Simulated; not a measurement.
# AlSiH (singlet): inputs that go wrong at distance Si1–Al2 = 3.629 Å

3 inputs are run for AlSiH (singlet) as typed; the log has to tell whether the result can be used and what must change.

Method: the settings change from run to run; program: unnamed code, Gaussian basis.

22 further runs of the same task are left out: 4 for a known fault of the program, 1 for a mislabelled method, 12 that didn't finish, 5 set aside as unsound or not needed.

### Step 1. The system

The geometry derives from a PBE0/def2-TZVP stationary point (not a proven minimum). One bond is set to the value named and the two fragments are kept rigid.

3 atoms, charge 0, spin multiplicity 1.

Atoms are counted from 1 here; the program's logs count them from 0.

Bond lengths: Si1–H3 1.545 Å.

### Step 2. Input 1

Contents of in.yaml:

```yaml
crystal:
  periodic: [false, false, false]
  atoms:
    - {symbol: Si, position_ang: [0.050000, 0.029835, -1.877096]}
    - {symbol: Al, position_ang: [0.000000, 0.029835, -1.877096]}
    - {symbol: H, position_ang: [0.000000, 1.440658, 1.479119]}
basis:
  gaussian: {orbitals: STO-3G}
magnetization: {spin_polarized: false}
correlation: {method: ccsd_t, electrons: outside_noble_gas, diis_vectors: 4}
accuracy: high
output: {forces: true}
```

Command:

```bash
$ dft run in.yaml --threads 1 --pin off --events-out ev --progress --plain --max-ram 2393MiB
```

Output, cut to the lines that bear on the results:

```text
Functional definition: HF
  name "HF"
  cite "Fock, Z. Phys. 61, 126 (1930) doi:10.1007/BF01340294"
  parent pbe
[...]
278 factors; integrals over basis functions are off by at most 2.0e-9 eV
[...]
mean field 25362.77992997 eV, 932.0649709166 hartree, gradient 7.2e-9 eV, S^2 0.000000; 2 other end points of the search recorded, 0 dependent functions left out; unrestricted orbitals would lower it
[...]
determinant 25362.77992997 eV, 932.0649709166 hartree, with singles and doubles 25359.88100954 eV, 931.9584375559 hartree
determinant 25364.79154428 eV, 932.1388963792 hartree, with singles and doubles 25361.65621018 eV, 932.0236749763 hartree
[...]
unrestricted determinant 25359.29019293 eV, 931.9367254459 hartree, S^2 0.9862
10 core orbitals not correlated: weight in the atoms' cores, before any rotation towards them, 0.579 or more for the frozen orbitals, at most 0.089 for the correlated occupied ones
reference 25362.77992997 eV, 932.0649709166 hartree; 4, 4 occupied and 5, 5 virtual orbitals, 278 factors
second order -2.15903568 eV of doubles, -0.00000000 eV of singles
cycle   1  -1.55250926 eV  change   -5.9e-1 eV  update   1.4e-1
[...]
cycle  25  -3.73985001 eV  change  -1.6e-10 eV  update  1.9e-10
perturbative correction -0.02806594 eV, -0.0010314044 hartree
WARN: these amplitudes may be one of several solutions (largest doubles amplitude 0.88, level shift 8.19 eV)
[...]
Total energy: 25359.01201402 eV, 931.9265025594 hartree
Atom 0 at     0.050000     0.029835    -1.877096 Å, force 1022175.431879    -1.530359    -3.640579 eV/Å
Atom 1 at     0.000000     0.029835    -1.877096 Å, force -1022175.377643     1.697700     4.038668 eV/Å
Atom 2 at     0.000000     1.440658     1.479119 Å, force    -0.054236    -0.167341    -0.398089 eV/Å
Dipole moment:    -0.262947    -0.034023    -0.080937 e Å
```

It took 0.57 s on 1 thread of AMD EPYC 9R45, shared host.

What is wrong: The run converged, which proves nothing about the input. One atom lies on top of another. The shortest distance is 0.05 Å, against 1.54 Å in the geometry of step 1. Its energy belongs to another geometry. Cure: restore its position.

### Step 3. Input 2

Contents of in.yaml:

```yaml
crystal:
  periodic: [false, false, false]
  atoms:
    - {symbol: Si, position_ang: [0.000000, -0.080365, 1.750230]}
    - {symbol: Al, position_ang: [0.000000, 0.029835, -1.877096]}
    - {symbol: H, position_ang: [0.000000, 1.440658, 1.479119]}
basis:
  gaussian: {orbitals: "6-31++G**"}
magnetization: {spin_polarized: false, initial_magnetization: 1}
correlation: {method: ccsdt, electrons: valence, diis_vectors: 4}
output: {forces: true}
```

The command is unchanged.

Output:

```text
Error: a molecule whose nuclei and cores have a total charge of 28 cannot have a net charge of 0 together with 1 unpaired electrons
```

Run time: 0.03 s. Hardware: 1 thread of AMD EPYC 9R45, shared host.

**Diagnosis.** The run was refused. The number of unpaired electrons doesn't fit the electron count. To mend it, make charge and initial_magnetization agree.

### Step 4. Input 3

Contents of in.yaml:

```yaml
crystal:
  periodic: [false, false, false]
  atoms:
    - {symbol: Si, position_ang: [0.000000, -0.042529, 0.926222]}
    - {symbol: Al, position_ang: [0.000000, 0.015789, -0.993359]}
    - {symbol: H, position_ang: [0.000000, 0.762396, 0.782750]}
basis:
  gaussian: {orbitals: "6-31++G**"}
correlation: {active_space: {ras: {orbitals: [4, 0, 38], electrons: 8, max_holes: 2, max_particles: 2}, fixed_orbitals: true}}
```

Same command.

Output:

```text
Functional definition: HF
  name "HF"
  cite "Fock, Z. Phys. 61, 126 (1930) doi:10.1007/BF01340294"
  parent pbe
  exchange = exact_x
  correlation = 0
427 factors; integrals over basis functions are off by at most 8.2e-4 eV
mean field evaluation 1: about -14439.3462 eV, gradient 2.0e1 eV
mean field evaluation 2: about -14439.3639 eV, gradient 2.0e1 eV
mean field evaluation 4: about -14441.3962 eV, gradient 1.8e0 eV
mean field evaluation 8: about -14441.4310 eV, gradient 1.3e-3 eV
mean field evaluation 16: about -14440.1818 eV, gradient 8.0e-5 eV
mean field evaluation 32: about -14441.4219 eV, gradient 5.1e-1 eV
mean field -14441.43096118 eV, -530.7127990699 hartree, gradient 2.7e-6 eV, S^2 0.000000; 6 other end points of the search recorded, 0 dependent functions left out
reference -14441.43096118 eV, -530.7127990699 hartree; 14, 14 occupied and 38, 38 virtual orbitals, 427 factors
state -14446.03793118 eV, -530.8821020945 hartree
Total energy: -14446.03793118 eV, -530.8821020945 hartree
```

It took 0.66 s on 1 thread of AMD EPYC 9R45, shared host.

What is wrong: The run converged, which proves nothing about the input. The coordinates are scaled by the bohr-ångström factor. The shortest distance is 0.82 Å, against 1.54 Å in the geometry of step 1. Its energy belongs to another geometry. To mend it, restore the coordinates in ångström.

### Step 5. How the runs ended

| input | level | ended | cause | time |
| --- | --- | --- | --- | --- |
| 1 | CCSD(T) on RHF/STO-3G | converged | one atom lies on top of another | 0.57 s |
| 2 | CCSDT on ROHF/6-31++G** | refused | the number of unpaired electrons doesn't fit the electron count | 0.03 s |
| 3 | CISD/6-31++G** | converged | the coordinates are scaled by the bohr-ångström factor | 0.66 s |

2 converged, 1 refused. The input that converges on a wrong geometry or spin is the dangerous one: no error points at it, so geometry and ⟨S²⟩ have to be checked.
